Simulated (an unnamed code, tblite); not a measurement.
# The cluster NbS₂: a ladder of methods and basis sets

Aim: run the doublet of the cluster NbS₂ at one geometry on many levels, and compare frontier levels, spin and run time.

Method: as each input shows; program: unnamed code, Gaussian basis.

Levels to be run: GFN1-xTB, GFN2-xTB, PBE-D4/def2-TZVP, r2SCAN-D4/def2-TZVP, CAM-B3LYP-D4/def2-TZVP, B3LYP-D4/def2-TZVP, revPBE-D4/def2-TZVP, HSE06-D4/def2-TZVP, HF/def2-TZVP, PBE-D4/def2-SVP, PBE0-D4/def2-SVP, PBE0-D4/def2-TZVPD, PBE-D4/def2-TZVPD, r2SCAN-D4/def2-TZVPD, CCSD(T)/def2-TZVPP, MP2/def2-TZVP, RPA/def2-TZVP.

6 further runs of the same task are left out: 1 for a known fault of the program, 5 set aside as unsound or not needed. Runs told in other sessions of the task aren't counted.

**1. The structure**

The geometry is that of the doublet, from an earlier relaxation (PBE-D4/def2-TZVP). At that level it is the lowest of the isomers that a small search found.

3 atoms, charge 0, spin multiplicity 2.

Bond lengths: Nb1–S2 2.324 Å, Nb1–S3 2.324 Å, S2–S3 2.060 Å. Angles: S2–Nb1–S3 52.6°, Nb1–S2–S3 63.7°, Nb1–S3–S2 63.7°.

Nb takes a core potential in the def2 sets. No spin-orbit coupling is included.

PBE0-D4/def2-TZVP was run before; its log isn't repeated, and its numbers join the tables.

**2. GFN1-xTB**

Tight binding, by tblite at 300 K electronic temperature and without a spin-polarisation term:

```python
tblite.interface.Calculator('GFN1-xTB', numbers, positions, charge=0, uhf=1).singlepoint()
```

Energy -251.4841 eV.

**3. GFN2-xTB**

Tight binding, by tblite at 300 K electronic temperature and without a spin-polarisation term:

```python
tblite.interface.Calculator('GFN2-xTB', numbers, positions, charge=0, uhf=1).singlepoint()
```

Energy -226.3029 eV.

**4. PBE-D4/def2-TZVP**

start.molden holds the orbitals of an earlier run on this state, given as this run's starting guess.

in.yaml

```yaml
crystal:
  periodic: [false, false, false]
  atoms:
    - {symbol: Nb, position_ang: [1.158461, -0.765336, 0.011840]}
    - {symbol: S, position_ang: [-0.583741, 0.359864, -1.035771]}
    - {symbol: S, position_ang: [-0.574720, 0.405462, 1.023932]}
basis:
  gaussian: {orbitals: def2-TZVP, initial_orbitals: start.molden}
magnetization: {spin_polarized: true, initial_magnetization: 1}
hamiltonian: {xc: pbe, dispersion: d4}
scf: {omitted_lower_state_checks: [starts]}
output: {orbitals: {seedname: orbitals}}
```

Command:

```bash
$ dft run in.yaml --threads 4 --pin off --events-out ev --progress --plain --max-ram 3916MiB
```

Standard output:

```text
Functional definition: PBE
  name "PBE"
  cite "Perdew, Burke & Ernzerhof, Phys. Rev. Lett. 77, 3865 (1996) doi:10.1103/PhysRevLett.77.3865"
  parent pbe
  parameter kappa = 0.804
  parameter beta = 0.06672455060314922
  exchange = pbe_x(kappa = kappa, mu = beta*pi^2/3)
  correlation = pbe_c(beta = beta)
these checks for a lower state are left out or cut short: starts
840 factors; their error is unknown
mean field evaluation 1: about -23212.3154 eV, gradient 7.6e0 eV
mean field evaluation 2: about -23212.4373 eV, gradient 2.4e-1 eV
mean field evaluation 4: about -23212.4327 eV, gradient 3.9e-2 eV
mean field evaluation 8: about -23212.4327 eV, gradient 2.1e-5 eV
mean field -23212.43273224 eV, -853.0411689579 hartree, gradient 2.0e-5 eV, S^2 1.622572; 0 other end points of the search recorded, 0 dependent functions left out
reference -23212.43277320 eV, -853.0411704632 hartree; 23, 22 occupied and 91, 92 virtual orbitals, 840 factors
Total energy: -23212.56314259 eV, -853.0459614498 hartree
Checks for a lower state left out: starts
```

Run time: 2.1 s. Hardware: 4 threads of Arm Neoverse V2, shared host.

HOMO -4.11 eV, LUMO -3.34 eV (over both spins); ⟨S²⟩ 1.623 (pure: 0.75). Doubts: spin contamination.

**5. r2SCAN-D4/def2-TZVP**

Edit in.yaml of step 4 so:

```diff
@@ -9,3 +9,3 @@
 magnetization: {spin_polarized: true, initial_magnetization: 1}
-hamiltonian: {xc: pbe, dispersion: d4}
+hamiltonian: {xc: r2scan, dispersion: d4}
 scf: {omitted_lower_state_checks: [starts]}
```

The command is unchanged.

Standard output:

```text
Functional definition: r2SCAN
  name "r2SCAN"
  cite "Furness, Kaplan, Ning, Perdew & Sun, J. Phys. Chem. Lett. 11, 8208 (2020) doi:10.1021/acs.jpclett.0c02405"
  cite "Furness, Kaplan, Ning, Perdew & Sun, J. Phys. Chem. Lett. 11, 9248 (2020) doi:10.1021/acs.jpclett.0c03077"
  parent r2scan
  parameter k0 = 0.174
  parameter k1 = 0.065
  parameter a1 = 4.9479
  exchange = r2scan_x(k0 = k0, k1 = k1, a1 = a1)
  correlation = r2scan_c
these checks for a lower state are left out or cut short: starts
840 factors; their error is unknown
mean field evaluation 1: about -23220.2787 eV, gradient 5.5e0 eV
mean field evaluation 2: about -23220.3271 eV, gradient 1.1e-1 eV
mean field evaluation 4: about -23220.3140 eV, gradient 4.2e-3 eV
mean field evaluation 8: about -23220.3140 eV, gradient 8.7e-5 eV
mean field -23220.31398531 eV, -853.3307996662 hartree, gradient 6.8e-6 eV, S^2 1.697703; 0 other end points of the search recorded, 0 dependent functions left out
reference -23220.31400920 eV, -853.3308005441 hartree; 23, 22 occupied and 91, 92 virtual orbitals, 840 factors
Total energy: -23220.33746344 eV, -853.3316624713 hartree
Checks for a lower state left out: starts
```

It took 10 s on 4 threads of Arm Neoverse V2, shared host.

HOMO -4.41 eV, LUMO -3.22 eV (over both spins); ⟨S²⟩ 1.698 (pure: 0.75). Doubts: spin contamination.

**6. CAM-B3LYP-D4/def2-TZVP**

Edit in.yaml of step 5 so:

```diff
@@ -9,4 +9,4 @@
 magnetization: {spin_polarized: true, initial_magnetization: 1}
-hamiltonian: {xc: r2scan, dispersion: d4}
+hamiltonian: {xc: {name: CAM-B3LYP}, dispersion: d4}
 scf: {omitted_lower_state_checks: [starts]}
-output: {orbitals: {seedname: orbitals}}
+output: {forces: true, orbitals: {seedname: orbitals}}
```

The command is unchanged.

Standard output, cut to the lines that bear on the results:

```text
Functional definition: CAM-B3LYP
  name "CAM-B3LYP"
  cite "Yanai, Tew & Handy, Chem. Phys. Lett. 393, 51 (2004) doi:10.1016/j.cplett.2004.06.011"
  cite "Iikura, Tsuneda, Yanai & Hirao, J. Chem. Phys. 115, 3540 (2001) doi:10.1063/1.1383587"
  cite "Becke, Phys. Rev. A 38, 3098 (1988) doi:10.1103/PhysRevA.38.3098"
  cite "Lee, Yang & Parr, Phys. Rev. B 37, 785 (1988) doi:10.1103/PhysRevB.37.785"
  cite "Vosko, Wilk & Nusair, Can. J. Phys. 58, 1200 (1980) doi:10.1139/p80-159"
[...]
  # Exact exchange under (alpha + beta erf(omega r))/r, Becke's under what is left of 1/r.
[...]
897 factors; their error is unknown
179 factors; integrals over basis functions are off by at most 7.7e-5 eV
[...]
mean field -23219.78030055 eV, -853.3111871128 hartree, gradient 1.3e-5 eV, S^2 1.644114; 0 other end points of the search recorded, 0 dependent functions left out
[...]
reference -23219.78040068 eV, -853.3111907927 hartree; 23, 22 occupied and 91, 92 virtual orbitals, 897 factors
Total energy: -23219.89530455 eV, -853.3154134318 hartree
Atom 0 at     1.158461    -0.765336     0.011840 Å, force    -0.330148     0.218114    -0.003235 eV/Å
Atom 1 at    -0.583741     0.359864    -1.035771 Å, force     0.164507    -0.111249    -0.100909 eV/Å
Atom 2 at    -0.574720     0.405462     1.023932 Å, force     0.165641    -0.106865     0.104144 eV/Å
Dipole moment:     0.819481    -0.493961     0.007327 e Å
Checks for a lower state left out: starts
```

Wall time 7 s (4 threads of Arm Neoverse V2, shared host).

HOMO -6.42 eV, LUMO -1.60 eV (over both spins); ⟨S²⟩ 1.644 (pure: 0.75). Doubts: spin contamination.

**7. B3LYP-D4/def2-TZVP**

Edit in.yaml of step 6 so:

```diff
@@ -9,4 +9,4 @@
 magnetization: {spin_polarized: true, initial_magnetization: 1}
-hamiltonian: {xc: {name: CAM-B3LYP}, dispersion: d4}
+hamiltonian: {xc: {name: B3LYP}, dispersion: d4}
 scf: {omitted_lower_state_checks: [starts]}
-output: {forces: true, orbitals: {seedname: orbitals}}
+output: {orbitals: {seedname: orbitals}}
```

Launched as before.

Standard output, cut to the lines that bear on the results:

```text
Functional definition: B3LYP
  name "B3LYP"
  cite "Stephens, Devlin, Chabalowski & Frisch, J. Phys. Chem. 98, 11623 (1994) doi:10.1021/j100096a001"
  cite "Becke, Phys. Rev. A 38, 3098 (1988) doi:10.1103/PhysRevA.38.3098"
  cite "Lee, Yang & Parr, Phys. Rev. B 37, 785 (1988) doi:10.1103/PhysRevB.37.785"
  cite "Vosko, Wilk & Nusair, Can. J. Phys. 58, 1200 (1980) doi:10.1139/p80-159"
[...]
913 factors; their error is unknown
[...]
mean field -23222.14058721 eV, -853.3979260477 hartree, gradient 8.6e-6 eV, S^2 1.619232; 0 other end points of the search recorded, 0 dependent functions left out
reference -23222.14079284 eV, -853.3979336046 hartree; 23, 22 occupied and 91, 92 virtual orbitals, 913 factors
Total energy: -23222.36045698 eV, -853.4060061126 hartree
Checks for a lower state left out: starts
```

Run time: 5.5 s. Hardware: 4 threads of Arm Neoverse V2, shared host.

From the report: HOMO -4.94 eV, LUMO -2.58 eV (over both spins); ⟨S²⟩ 1.619 (pure: 0.75). Doubts: spin contamination.

**8. revPBE-D4/def2-TZVP**

Edit in.yaml of step 7 so:

```diff
@@ -9,3 +9,3 @@
 magnetization: {spin_polarized: true, initial_magnetization: 1}
-hamiltonian: {xc: {name: B3LYP}, dispersion: d4}
+hamiltonian: {xc: {name: revPBE}, dispersion: d4}
 scf: {omitted_lower_state_checks: [starts]}
```

Launched as before.

Standard output:

```text
Functional definition: revPBE
  name "revPBE"
  cite "Zhang & Yang, Phys. Rev. Lett. 80, 890 (1998) doi:10.1103/PhysRevLett.80.890"
  cite "Perdew, Burke & Ernzerhof, Phys. Rev. Lett. 77, 3865 (1996) doi:10.1103/PhysRevLett.77.3865"
  parameter kappa = 1.245
  parameter beta = 0.06672455060314922
  exchange = pbe_x(kappa = kappa, mu = beta*pi^2/3)
  correlation = pbe_c(beta = beta)
these checks for a lower state are left out or cut short: starts
840 factors; their error is unknown
mean field evaluation 1: about -23218.4328 eV, gradient 6.7e0 eV
mean field evaluation 2: about -23218.5320 eV, gradient 1.9e-1 eV
mean field evaluation 4: about -23218.5260 eV, gradient 3.6e-2 eV
mean field evaluation 8: about -23218.5260 eV, gradient 2.3e-5 eV
mean field -23218.52602406 eV, -853.2650933021 hartree, gradient 6.9e-6 eV, S^2 1.649899; 0 other end points of the search recorded, 0 dependent functions left out
reference -23218.52607489 eV, -853.2650951700 hartree; 23, 22 occupied and 91, 92 virtual orbitals, 840 factors
Total energy: -23218.82127189 eV, -853.2759434595 hartree
Checks for a lower state left out: starts
```

Run time: 1.9 s. Hardware: 4 threads of Arm Neoverse V2, shared host.

HOMO -4.08 eV, LUMO -3.28 eV (over both spins); ⟨S²⟩ 1.650 (pure: 0.75). Doubts: spin contamination.

**9. HSE06-D4/def2-TZVP**

Edit in.yaml of step 8 so:

```diff
@@ -9,3 +9,3 @@
 magnetization: {spin_polarized: true, initial_magnetization: 1}
-hamiltonian: {xc: {name: revPBE}, dispersion: d4}
+hamiltonian: {xc: hse06, dispersion: d4}
 scf: {omitted_lower_state_checks: [starts]}
```

The command is unchanged.

Standard output, cut to the lines that bear on the results:

```text
Functional definition: HSE06
  name "HSE06"
  cite "Heyd, Scuseria & Ernzerhof, J. Chem. Phys. 118, 8207 (2003) doi:10.1063/1.1564060"
  cite "Krukau, Vydrov, Izmaylov & Scuseria, J. Chem. Phys. 125, 224106 (2006) doi:10.1063/1.2404663"
  cite "Heyd & Scuseria, J. Chem. Phys. 120, 7274 (2004) doi:10.1063/1.1668634"
  cite "Ernzerhof & Perdew, J. Chem. Phys. 109, 3313 (1998) doi:10.1063/1.476928"
  cite "Perdew, Burke & Ernzerhof, Phys. Rev. Lett. 77, 3865 (1996) doi:10.1103/PhysRevLett.77.3865"
  parent pbe
[...]
  # The whole range is PBE's own exchange, as in plane waves. The composition of these papers is wPBEh.
[...]
913 factors; their error is unknown
61 factors; integrals over basis functions are off by at most 4.7e-5 eV
[...]
mean field -23212.61176585 eV, -853.0477483216 hartree, gradient 1.0e-5 eV, S^2 1.683456; 0 other end points of the search recorded, 0 dependent functions left out
reference -23212.61180776 eV, -853.0477498617 hartree; 23, 22 occupied and 91, 92 virtual orbitals, 913 factors
Total energy: -23212.71660827 eV, -853.0516012096 hartree
Checks for a lower state left out: starts
```

It took 5.5 s on 4 threads of Arm Neoverse V2, shared host.

HOMO -4.78 eV, LUMO -2.77 eV (over both spins); ⟨S²⟩ 1.683 (pure: 0.75). Doubts: spin contamination.

**10. HF/def2-TZVP**

Edit in.yaml of step 9 so:

```diff
@@ -9,3 +9,3 @@
 magnetization: {spin_polarized: true, initial_magnetization: 1}
-hamiltonian: {xc: hse06, dispersion: d4}
+hamiltonian: {xc: hf}
 scf: {omitted_lower_state_checks: [starts]}
```

The command is unchanged.

Standard output:

```text
Functional definition: HF
  name "HF"
  cite "Fock, Z. Phys. 61, 126 (1930) doi:10.1007/BF01340294"
  parent pbe
  exchange = exact_x
  correlation = 0
these checks for a lower state are left out or cut short: starts
1093 factors; their error is unknown
mean field evaluation 1: about -23167.7098 eV, gradient 2.2e1 eV
mean field evaluation 2: about -23168.5779 eV, gradient 1.5e0 eV
mean field evaluation 4: about -23168.6641 eV, gradient 1.4e-2 eV
mean field evaluation 8: about -23168.9556 eV, gradient 1.7e-5 eV
mean field -23168.95556958 eV, -851.4434126998 hartree, gradient 9.4e-6 eV, S^2 1.741761; 0 other end points of the search recorded, 0 dependent functions left out
reference -23168.95556958 eV, -851.4434126998 hartree; 23, 22 occupied and 91, 92 virtual orbitals, 1093 factors
Total energy: -23168.95556958 eV, -851.4434126998 hartree
Checks for a lower state left out: starts
```

Run time: 1.9 s. Hardware: 4 threads of Arm Neoverse V2, shared host.

Report: HOMO -7.93 eV, LUMO -0.34 eV (over both spins); ⟨S²⟩ 1.742 (pure: 0.75). Doubts: spin contamination.

**11. PBE-D4/def2-SVP**

Edit in.yaml of step 10 so:

```diff
@@ -7,5 +7,5 @@
 basis:
-  gaussian: {orbitals: def2-TZVP, initial_orbitals: start.molden}
+  gaussian: {orbitals: def2-SVP, initial_orbitals: start.molden}
 magnetization: {spin_polarized: true, initial_magnetization: 1}
-hamiltonian: {xc: hf}
+hamiltonian: {xc: pbe, dispersion: d4}
 scf: {omitted_lower_state_checks: [starts]}
```

Launched as before.

Standard output:

```text
Functional definition: PBE
  name "PBE"
  cite "Perdew, Burke & Ernzerhof, Phys. Rev. Lett. 77, 3865 (1996) doi:10.1103/PhysRevLett.77.3865"
  parent pbe
  parameter kappa = 0.804
  parameter beta = 0.06672455060314922
  exchange = pbe_x(kappa = kappa, mu = beta*pi^2/3)
  correlation = pbe_c(beta = beta)
these checks for a lower state are left out or cut short: starts
687 factors; their error is unknown
mean field evaluation 1: about -23204.1486 eV, gradient 6.7e0 eV
mean field evaluation 2: about -23204.3161 eV, gradient 2.2e-1 eV
mean field evaluation 4: about -23204.2746 eV, gradient 7.7e-2 eV
mean field evaluation 8: about -23204.2747 eV, gradient 1.4e-5 eV
mean field -23204.27466765 eV, -852.7413656140 hartree, gradient 1.8e-5 eV, S^2 1.620273; 0 other end points of the search recorded, 0 dependent functions left out
reference -23204.27471069 eV, -852.7413671957 hartree; 23, 22 occupied and 44, 45 virtual orbitals, 687 factors
Total energy: -23204.40508008 eV, -852.7461581824 hartree
Checks for a lower state left out: starts
```

Run time: 1.2 s. Hardware: 4 threads of Arm Neoverse V2, shared host.

HOMO -4.10 eV, LUMO -3.31 eV (over both spins); ⟨S²⟩ 1.620 (pure: 0.75). Doubts: spin contamination.

**12. PBE0-D4/def2-SVP**

Edit in.yaml of step 11 so:

```diff
@@ -9,3 +9,3 @@
 magnetization: {spin_polarized: true, initial_magnetization: 1}
-hamiltonian: {xc: pbe, dispersion: d4}
+hamiltonian: {xc: pbe0, dispersion: d4}
 scf: {omitted_lower_state_checks: [starts]}
```

Same command.

Standard output, cut to the lines that bear on the results:

```text
Functional definition: PBE0
  name "PBE0"
  cite "Adamo & Barone, J. Chem. Phys. 110, 6158 (1999) doi:10.1063/1.478522"
  cite "Perdew, Burke & Ernzerhof, Phys. Rev. Lett. 77, 3865 (1996) doi:10.1103/PhysRevLett.77.3865"
  parent pbe
[...]
645 factors; integrals over basis functions are off by at most 1.2e-3 eV
[...]
mean field -23204.91401527 eV, -852.7648612056 hartree, gradient 1.4e-5 eV, S^2 1.680736; 0 other end points of the search recorded, 0 dependent functions left out
reference -23204.91404787 eV, -852.7648624036 hartree; 23, 22 occupied and 44, 45 virtual orbitals, 645 factors
Total energy: -23205.02307729 eV, -852.7688691609 hartree
Checks for a lower state left out: starts
```

Run time: 2 s. Hardware: 4 threads of Arm Neoverse V2, shared host.

HOMO -5.19 eV, LUMO -2.37 eV (over both spins); ⟨S²⟩ 1.681 (pure: 0.75). Doubts: spin contamination.

**13. PBE0-D4/def2-TZVPD**

Edit in.yaml of step 12 so:

```diff
@@ -7,3 +7,3 @@
 basis:
-  gaussian: {orbitals: def2-SVP, initial_orbitals: start.molden}
+  gaussian: {orbitals: def2-TZVPD, initial_orbitals: start.molden}
 magnetization: {spin_polarized: true, initial_magnetization: 1}
```

Launched as before.

Standard output:

```text
Functional definition: PBE0
  name "PBE0"
  cite "Adamo & Barone, J. Chem. Phys. 110, 6158 (1999) doi:10.1063/1.478522"
  cite "Perdew, Burke & Ernzerhof, Phys. Rev. Lett. 77, 3865 (1996) doi:10.1103/PhysRevLett.77.3865"
  parent pbe
  parameter a = 0.25
  parameter kappa = 0.804
  parameter beta = 0.06672455060314922
  exchange = (1 - a)*pbe_x(kappa = kappa, mu = beta*pi^2/3) + a*exact_x
  correlation = pbe_c(beta = beta)
these checks for a lower state are left out or cut short: starts
1001 factors; their error is unknown
mean field evaluation 1: about -23212.9386 eV, gradient 3.2e0 eV
mean field evaluation 2: about -23212.9627 eV, gradient 4.8e-2 eV
mean field evaluation 4: about -23213.0373 eV, gradient 1.8e-4 eV
mean field evaluation 8: about -23213.0373 eV, gradient 1.9e-5 eV
mean field -23213.03725214 eV, -853.0633846542 hartree, gradient 1.1e-5 eV, S^2 1.683712; 0 other end points of the search recorded, 0 dependent functions left out
reference -23213.03729184 eV, -853.0633861135 hartree; 23, 22 occupied and 109, 110 virtual orbitals, 1001 factors
Total energy: -23213.14632126 eV, -853.0673928708 hartree
Checks for a lower state left out: starts
```

Run time: 6.5 s. Hardware: 4 threads of Arm Neoverse V2, shared host.

HOMO -5.20 eV, LUMO -2.41 eV (over both spins); ⟨S²⟩ 1.684 (pure: 0.75). Doubts: spin contamination.

**14. PBE-D4/def2-TZVPD**

Edit in.yaml of step 13 so:

```diff
@@ -9,3 +9,3 @@
 magnetization: {spin_polarized: true, initial_magnetization: 1}
-hamiltonian: {xc: pbe0, dispersion: d4}
+hamiltonian: {xc: pbe, dispersion: d4}
 scf: {omitted_lower_state_checks: [starts]}
```

Launched as before.

Standard output:

```text
Functional definition: PBE
  name "PBE"
  cite "Perdew, Burke & Ernzerhof, Phys. Rev. Lett. 77, 3865 (1996) doi:10.1103/PhysRevLett.77.3865"
  parent pbe
  parameter kappa = 0.804
  parameter beta = 0.06672455060314922
  exchange = pbe_x(kappa = kappa, mu = beta*pi^2/3)
  correlation = pbe_c(beta = beta)
these checks for a lower state are left out or cut short: starts
904 factors; their error is unknown
mean field evaluation 1: about -23212.3151 eV, gradient 8.5e0 eV
mean field evaluation 2: about -23212.4636 eV, gradient 2.7e-1 eV
mean field evaluation 4: about -23212.4597 eV, gradient 2.8e-2 eV
mean field evaluation 8: about -23212.4597 eV, gradient 1.5e-5 eV
mean field -23212.45973740 eV, -853.0421613790 hartree, gradient 1.5e-5 eV, S^2 1.624424; 0 other end points of the search recorded, 0 dependent functions left out
reference -23212.45978779 eV, -853.0421632311 hartree; 23, 22 occupied and 109, 110 virtual orbitals, 904 factors
Total energy: -23212.59015718 eV, -853.0469542178 hartree
Checks for a lower state left out: starts
```

It took 2.5 s on 4 threads of Arm Neoverse V2, shared host.

Report: HOMO -4.13 eV, LUMO -3.37 eV (over both spins); ⟨S²⟩ 1.624 (pure: 0.75). Doubts: spin contamination.

**15. r2SCAN-D4/def2-TZVPD**

Edit in.yaml of step 14 so:

```diff
@@ -9,3 +9,3 @@
 magnetization: {spin_polarized: true, initial_magnetization: 1}
-hamiltonian: {xc: pbe, dispersion: d4}
+hamiltonian: {xc: r2scan, dispersion: d4}
 scf: {omitted_lower_state_checks: [starts]}
```

Launched as before.

Standard output:

```text
Functional definition: r2SCAN
  name "r2SCAN"
  cite "Furness, Kaplan, Ning, Perdew & Sun, J. Phys. Chem. Lett. 11, 8208 (2020) doi:10.1021/acs.jpclett.0c02405"
  cite "Furness, Kaplan, Ning, Perdew & Sun, J. Phys. Chem. Lett. 11, 9248 (2020) doi:10.1021/acs.jpclett.0c03077"
  parent r2scan
  parameter k0 = 0.174
  parameter k1 = 0.065
  parameter a1 = 4.9479
  exchange = r2scan_x(k0 = k0, k1 = k1, a1 = a1)
  correlation = r2scan_c
these checks for a lower state are left out or cut short: starts
904 factors; their error is unknown
mean field evaluation 1: about -23220.2783 eV, gradient 6.4e0 eV
mean field evaluation 2: about -23220.3473 eV, gradient 1.3e-1 eV
mean field evaluation 4: about -23220.3347 eV, gradient 4.0e-3 eV
mean field evaluation 8: about -23220.3347 eV, gradient 7.6e-5 eV
mean field -23220.33467929 eV, -853.3315601559 hartree, gradient 5.0e-6 eV, S^2 1.698286; 0 other end points of the search recorded, 0 dependent functions left out
reference -23220.33471111 eV, -853.3315613252 hartree; 23, 22 occupied and 109, 110 virtual orbitals, 904 factors
Total energy: -23220.35816535 eV, -853.3324232524 hartree
Checks for a lower state left out: starts
```

It took 12 s on 4 threads of Arm Neoverse V2, shared host.

HOMO -4.43 eV, LUMO -3.24 eV (over both spins); ⟨S²⟩ 1.698 (pure: 0.75). Doubts: spin contamination.

(Part 1 of 2 ends here.)
